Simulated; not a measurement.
# Si(SiH3)H3 (Si₂H₆): one molecule under many settings, part 2 of 2

Gaussian basis; the settings change from run to run. Earlier steps stand in the parts before.

## Step 8: RPA/def2-TZVP

This run has atoms shaken by 0.08 Å, the search for lower states set to light.

File in.yaml:

```yaml
crystal:
  periodic: [false, false, false]
  atoms:
    - {symbol: Si, position_ang: [0.100531, 0.001121, -1.135474]}
    - {symbol: Si, position_ang: [0.024651, 0.002183, 1.076424]}
    - {symbol: H, position_ang: [0.798371, 1.218675, 1.653326]}
    - {symbol: H, position_ang: [0.609350, -1.181530, 1.643285]}
    - {symbol: H, position_ang: [-1.319930, 0.075732, 1.640522]}
    - {symbol: H, position_ang: [1.313047, -0.082260, -1.713596]}
    - {symbol: H, position_ang: [-0.653618, 1.434308, -1.562759]}
    - {symbol: H, position_ang: [-0.829597, -1.158426, -1.618817]}
basis:
  gaussian: {orbitals: def2-TZVP}
hamiltonian: {xc: {name: PBE0}}
correlation: {method: rpa}
scf: {lower_state_search: light}
```

The run is started by

```
$ dft run in.yaml --threads 2 --pin off --events-out ev --progress --plain --max-ram 4352MiB
```

Standard output, shortened:

```text
Functional definition: PBE0
  name "PBE0"
  cite "Adamo & Barone, J. Chem. Phys. 110, 6158 (1999) doi:10.1063/1.478522"
  cite "Perdew, Burke & Ernzerhof, Phys. Rev. Lett. 77, 3865 (1996) doi:10.1103/PhysRevLett.77.3865"
  parent pbe
[...]
737 factors; integrals over basis functions are off by at most 1.1e-3 eV
[...]
mean field -15845.52659915 eV, -582.3123620349 hartree, gradient 1.5e-6 eV, S^2 0.000000; 0 other end points of the search recorded, 0 dependent functions left out
10 core orbitals not correlated: weight in the atoms' cores, before any rotation towards them, 1.000 or more for the frozen orbitals, at most 0.000 for the correlated occupied ones
reference -15818.40189391 eV, -581.3155475033 hartree; 7, 7 occupied and 93, 93 virtual orbitals, 737 factors
Total energy: -15831.08452063 eV, -581.7816254386 hartree
```

Run time: 2.1 s. Hardware: 2 threads of Intel Xeon Platinum 8375C at 2.90GHz, shared host.

## Step 9: HSE06/def2-mTZVP

Set apart from the defaults: charge -1, multiplicity 2, atoms shaken by 0.15 Å.

File in.yaml:

```yaml
crystal:
  periodic: [false, false, false]
  atoms:
    - {symbol: Si, position_ang: [-0.246708, 0.211564, -1.045376]}
    - {symbol: Si, position_ang: [0.012772, -0.156418, 1.191423]}
    - {symbol: H, position_ang: [0.470646, 0.974404, 1.662914]}
    - {symbol: H, position_ang: [0.336802, -1.674765, 1.575216]}
    - {symbol: H, position_ang: [-1.548642, 0.148374, 1.764721]}
    - {symbol: H, position_ang: [1.550418, -0.338941, -1.835007]}
    - {symbol: H, position_ang: [-0.531101, 1.389087, -1.645518]}
    - {symbol: H, position_ang: [-0.732145, -1.145451, -1.566867]}
basis:
  gaussian: {orbitals: def2-mTZVP}
total_charge: -1
magnetization: {spin_polarized: true, initial_magnetization: 1}
hamiltonian: {xc: {name: HSE06}}
output: {forces: true}
```

Same command.

Standard output, shortened:

```text
Functional definition: HSE06
  name "HSE06"
  cite "Heyd, Scuseria & Ernzerhof, J. Chem. Phys. 118, 8207 (2003) doi:10.1063/1.1564060"
  cite "Krukau, Vydrov, Izmaylov & Scuseria, J. Chem. Phys. 125, 224106 (2006) doi:10.1063/1.2404663"
  cite "Heyd & Scuseria, J. Chem. Phys. 120, 7274 (2004) doi:10.1063/1.1668634"
  cite "Ernzerhof & Perdew, J. Chem. Phys. 109, 3313 (1998) doi:10.1063/1.476928"
  cite "Perdew, Burke & Ernzerhof, Phys. Rev. Lett. 77, 3865 (1996) doi:10.1103/PhysRevLett.77.3865"
  parent pbe
[...]
  # The whole range is PBE's own exchange, as in plane waves. The composition of these papers is wPBEh.
[...]
584 factors; integrals over basis functions are off by at most 8.1e-4 eV
107 factors; integrals over basis functions are off by at most 8.0e-7 eV
[...]
mean field -15841.79491091 eV, -582.1752250218 hartree, gradient 5.7e-5 eV, S^2 0.757599; 5 other end points of the search recorded, 0 dependent functions left out
[...]
reference -15841.79495777 eV, -582.1752267436 hartree; 18, 17 occupied and 44, 45 virtual orbitals, 584 factors
Total energy: -15841.79495777 eV, -582.1752267436 hartree
Atom 0 at    -0.246708     0.211564    -1.045376 Å, force     2.082430    -4.729213     1.260327 eV/Å
Atom 1 at     0.012772    -0.156418     1.191423 Å, force    -4.340060    -3.446549    -2.102677 eV/Å
Atom 2 at     0.470646     0.974404     1.662914 Å, force     2.386999     4.119590     2.363117 eV/Å
Atom 3 at     0.336802    -1.674765     1.575216 Å, force    -0.093601     0.879241     0.146324 eV/Å
Atom 4 at    -1.548642     0.148374     1.764721 Å, force     1.571333    -0.969636     0.084018 eV/Å
Atom 5 at     1.550418    -0.338941    -1.835007 Å, force    -0.849566     0.629550     0.174183 eV/Å
Atom 6 at    -0.531101     1.389087    -1.645518 Å, force    -0.462524     2.776461    -1.710082 eV/Å
Atom 7 at    -0.732145    -1.145451    -1.566867 Å, force    -0.295011     0.740554    -0.215210 eV/Å
Dipole moment:    -0.200670     0.202566     0.510617 e Å
```

Wall time 3.3 s (2 threads of Intel Xeon Platinum 8375C at 2.90GHz, shared host).

Largest force 5.928 eV/Å, ⟨S²⟩ 0.758.

## Step 10: wB97/def2-mTZVP

This run has coordinates scaled by 1.12.

File in.yaml:

```yaml
crystal:
  periodic: [false, false, false]
  atoms:
    - {symbol: Si, position_ang: [-0.003802, 0.008684, -1.313536]}
    - {symbol: Si, position_ang: [0.003806, -0.008695, 1.313534]}
    - {symbol: H, position_ang: [0.876125, 1.295836, 1.902463]}
    - {symbol: H, position_ang: [0.703260, -1.420681, 1.885053]}
    - {symbol: H, position_ang: [-1.562920, 0.087237, 1.901532]}
    - {symbol: H, position_ang: [1.564514, -0.057903, -1.901349]}
    - {symbol: H, position_ang: [-0.729454, 1.407391, -1.885051]}
    - {symbol: H, position_ang: [-0.851518, -1.311880, -1.902657]}
basis:
  gaussian: {orbitals: def2-mTZVP}
hamiltonian: {xc: {name: wB97}}
scf: {omitted_lower_state_checks: [starts]}
```

Launched as before.

Standard output, shortened:

```text
Functional definition: wB97
  name "wB97"
  cite "Chai & Head-Gordon, J. Chem. Phys. 128, 084106 (2008) doi:10.1063/1.2834918"
  cite "Becke, J. Chem. Phys. 107, 8554 (1997) doi:10.1063/1.475007"
[...]
  # The coefficients of nought are those of the uniform gas.
[...]
      + integral(e_c_pw_opposite_spin*poly(b97_u_opposite, 1, cos1, cos2, cos3, cos4))
[...]
692 factors; their error is unknown
286 factors; integrals over basis functions are off by at most 4.2e-6 eV
[...]
mean field -15849.93246164 eV, -582.4742744953 hartree, gradient 1.5e-5 eV, S^2 0.000000; 0 other end points of the search recorded, 0 dependent functions left out
reference -15849.93244915 eV, -582.4742740362 hartree; 17, 17 occupied and 45, 45 virtual orbitals, 692 factors
Total energy: -15849.93244915 eV, -582.4742740362 hartree
Checks for a lower state left out: starts
```

Run time: 1.8 s. Hardware: 2 threads of Intel Xeon Platinum 8375C at 2.90GHz, shared host.

## Step 11: PBE/def2-TZVP

Set apart from the defaults: D4 dispersion, the search for lower states set to off.

File in.yaml:

```yaml
crystal:
  periodic: [false, false, false]
  atoms:
    - {symbol: Si, position_ang: [-0.003395, 0.007754, -1.172800]}
    - {symbol: Si, position_ang: [0.003398, -0.007764, 1.172798]}
    - {symbol: H, position_ang: [0.782254, 1.156997, 1.698627]}
    - {symbol: H, position_ang: [0.627911, -1.268465, 1.683083]}
    - {symbol: H, position_ang: [-1.395464, 0.077890, 1.697797]}
    - {symbol: H, position_ang: [1.396888, -0.051699, -1.697633]}
    - {symbol: H, position_ang: [-0.651298, 1.256599, -1.683081]}
    - {symbol: H, position_ang: [-0.760283, -1.171321, -1.698801]}
basis:
  gaussian: {orbitals: def2-TZVP}
hamiltonian: {xc: {name: PBE}, dispersion: d4}
scf: {lower_state_search: off}
```

The command is unchanged.

Standard output, shortened:

```text
Functional definition: PBE
  name "PBE"
  cite "Perdew, Burke & Ernzerhof, Phys. Rev. Lett. 77, 3865 (1996) doi:10.1103/PhysRevLett.77.3865"
  parent pbe
[...]
768 factors; their error is unknown
[...]
mean field -15844.44973865 eV, -582.2727881415 hartree, gradient 1.2e-7 eV, S^2 0.000000; 0 other end points of the search recorded, 0 dependent functions left out
reference -15844.44978293 eV, -582.2727897690 hartree; 17, 17 occupied and 93, 93 virtual orbitals, 768 factors
Total energy: -15844.57926315 eV, -582.2775480791 hartree
Checks for a lower state left out: stability, starts, cluster_reference, orbital_swaps, neighbouring_geometries, increment
```

It took 0.7 s on 2 threads of Intel Xeon Platinum 8375C at 2.90GHz, shared host.

## Step 12: wB97X/def2-mTZVP

Set apart from the defaults: the search for lower states set to off.

in.yaml: that of step 11 with these lines changed.

```diff
@@ -12,4 +12,5 @@
 basis:
-  gaussian: {orbitals: def2-TZVP}
-hamiltonian: {xc: {name: PBE}, dispersion: d4}
+  gaussian: {orbitals: def2-mTZVP}
+hamiltonian: {xc: {name: wB97X}}
 scf: {lower_state_search: off}
+output: {forces: true}
```

Same command.

Standard output, shortened:

```text
Functional definition: wB97X
  name "wB97X"
  cite "Chai & Head-Gordon, J. Chem. Phys. 128, 084106 (2008) doi:10.1063/1.2834918"
  cite "Becke, J. Chem. Phys. 107, 8554 (1997) doi:10.1063/1.475007"
[...]
  # The coefficients of nought are those of the uniform gas.
[...]
      + exact_x_lr(omega)
[...]
      + integral(e_c_pw_opposite_spin*poly(b97_u_opposite, 1, cos1, cos2, cos3, cos4))
[...]
584 factors; integrals over basis functions are off by at most 8.7e-4 eV
246 factors; integrals over basis functions are off by at most 5.4e-6 eV
[...]
mean field -15852.31847220 eV, -582.5619587658 hartree, gradient 1.4e-6 eV, S^2 0.000000; 0 other end points of the search recorded, 0 dependent functions left out
[...]
reference -15852.31843522 eV, -582.5619574069 hartree; 17, 17 occupied and 45, 45 virtual orbitals, 584 factors
Total energy: -15852.31843522 eV, -582.5619574069 hartree
Atom 0 at    -0.003395     0.007754    -1.172800 Å, force    -0.000249     0.000582    -0.099071 eV/Å
Atom 1 at     0.003398    -0.007764     1.172798 Å, force     0.000264    -0.000507     0.099067 eV/Å
Atom 2 at     0.782254     1.156997     1.698627 Å, force    -0.128228    -0.190355    -0.083586 eV/Å
Atom 3 at     0.627911    -1.268465     1.683083 Å, force    -0.101550     0.206792    -0.081115 eV/Å
Atom 4 at    -1.395464     0.077890     1.697797 Å, force     0.229049    -0.014857    -0.083459 eV/Å
Atom 5 at     1.396888    -0.051699    -1.697633 Å, force    -0.229376     0.008947     0.083427 eV/Å
Atom 6 at    -0.651298     1.256599    -1.683081 Å, force     0.106817    -0.204147     0.081119 eV/Å
Atom 7 at    -0.760283    -1.171321    -1.698801 Å, force     0.123274     0.193543     0.083619 eV/Å
Dipole moment:     0.000000    -0.000005     0.000001 e Å
Checks for a lower state left out: stability, starts, cluster_reference, orbital_swaps, neighbouring_geometries, increment
```

Wall time 1.7 s (2 threads of Intel Xeon Platinum 8375C at 2.90GHz, shared host).

Largest force 0.244 eV/Å, dipole 0.00 D.

## Step 13: B3LYP/aug-cc-pVDZ

Set apart from the defaults: D3(BJ) dispersion, the search for lower states set to full.

in.yaml: that of step 12 with these lines changed.

```diff
@@ -12,5 +12,5 @@
 basis:
-  gaussian: {orbitals: def2-mTZVP}
-hamiltonian: {xc: {name: wB97X}}
-scf: {lower_state_search: off}
+  gaussian: {orbitals: aug-cc-pVDZ}
+hamiltonian: {xc: {name: B3LYP}, dispersion: d3bj}
+scf: {lower_state_search: full}
 output: {forces: true}
```

Launched as before.

Standard output, shortened:

```text
Functional definition: B3LYP
  name "B3LYP"
  cite "Stephens, Devlin, Chabalowski & Frisch, J. Phys. Chem. 98, 11623 (1994) doi:10.1021/j100096a001"
  cite "Becke, Phys. Rev. A 38, 3098 (1988) doi:10.1103/PhysRevA.38.3098"
  cite "Lee, Yang & Parr, Phys. Rev. B 37, 785 (1988) doi:10.1103/PhysRevB.37.785"
  cite "Vosko, Wilk & Nusair, Can. J. Phys. 58, 1200 (1980) doi:10.1139/p80-159"
[...]
1058 factors; integrals over basis functions are off by at most 7.4e-4 eV
[...]
mean field -15853.75129962 eV, -582.6146142025 hartree, gradient 7.3e-5 eV, S^2 0.000000; 0 other end points of the search recorded, 0 dependent functions left out
[...]
reference -15853.75159528 eV, -582.6146250676 hartree; 17, 17 occupied and 91, 91 virtual orbitals, 1058 factors
Total energy: -15854.00461339 eV, -582.6239233119 hartree
Atom 0 at    -0.003395     0.007754    -1.172800 Å, force    -0.000375     0.000913    -0.143813 eV/Å
Atom 1 at     0.003398    -0.007764     1.172798 Å, force     0.000384    -0.000838     0.143815 eV/Å
Atom 2 at     0.782254     1.156997     1.698627 Å, force    -0.009241    -0.012199    -0.011970 eV/Å
Atom 3 at     0.627911    -1.268465     1.683083 Å, force    -0.006059     0.014169    -0.011865 eV/Å
Atom 4 at    -1.395464     0.077890     1.697797 Å, force     0.015190    -0.001773    -0.011963 eV/Å
Atom 5 at     1.396888    -0.051699    -1.697633 Å, force    -0.015306    -0.000265     0.011953 eV/Å
Atom 6 at    -0.651298     1.256599    -1.683081 Å, force     0.007864    -0.013275     0.011870 eV/Å
Atom 7 at    -0.760283    -1.171321    -1.698801 Å, force     0.007542     0.013269     0.011973 eV/Å
Dipole moment:     0.000000    -0.000004     0.000001 e Å
```

Wall time 2.4 s (2 threads of Intel Xeon Platinum 8375C at 2.90GHz, shared host).

Largest force 0.144 eV/Å, dipole 0.00 D.

## Step 14: The runs in one table

| level | charge | multiplicity | geometry | functions | energy (eV) | time |
| --- | --- | --- | --- | --- | --- | --- |
| wB97X-V/6-31++G** | -1 | 2 | shaken | 82 | -15848.099 | 37 s |
| wB97M-V/def2-mTZVP | 1 | 2 | relaxed | 62 | -15839.947 | 4.5 s |
| PBEsol/cc-pVDZ | 0 | 1 | relaxed | 66 | -15813.469 | 0.75 s |
| BLYP/cc-pVDZ | 0 | 1 | relaxed | 66 | -15851.846 | 0.75 s |
| revPBE0/6-31G | 1 | 2 | relaxed | 38 | -15836.544 | 2.4 s |
| B97M-V/6-31G* | 0 | 1 | relaxed | 50 | -15847.619 | 1.2 s |
| RPA/def2-TZVP | 0 | 1 | shaken | 110 | -15831.085 | 2.1 s |
| HSE06/def2-mTZVP | -1 | 2 | shaken | 62 | -15841.795 | 3.3 s |
| wB97/def2-mTZVP | 0 | 1 | scaled | 62 | -15849.932 | 1.8 s |
| PBE/def2-TZVP | 0 | 1 | relaxed | 110 | -15844.579 | 0.7 s |
| wB97X/def2-mTZVP | 0 | 1 | relaxed | 62 | -15852.318 | 1.7 s |
| B3LYP/aug-cc-pVDZ | 0 | 1 | relaxed | 108 | -15854.005 | 2.4 s |

## Step 15: Results

What follows sums up all 2 parts.

| quantity | value |
| --- | --- |
| runs | 12 |
| quickest | PBE/def2-TZVP, 0.7 s |
| slowest | wB97X-V/6-31++G**, 37 s |
| spread of total energies, same state and geometry | 40.5 eV |
| dipole, same state and geometry | 0.00 to 0.00 D |

Run time spans a factor of 52, from PBE/def2-TZVP to wB97X-V/6-31++G**. The jobs differ in tasks and options as well as level. Total energies at one charge and spin differ by 41 eV between levels, so only differences within one level mean anything. At the PBE-D4/def2-TZVP geometry and in the same state, runs without warnings or point charges leave forces up to 0.27 eV/Å (PBEsol/cc-pVDZ).
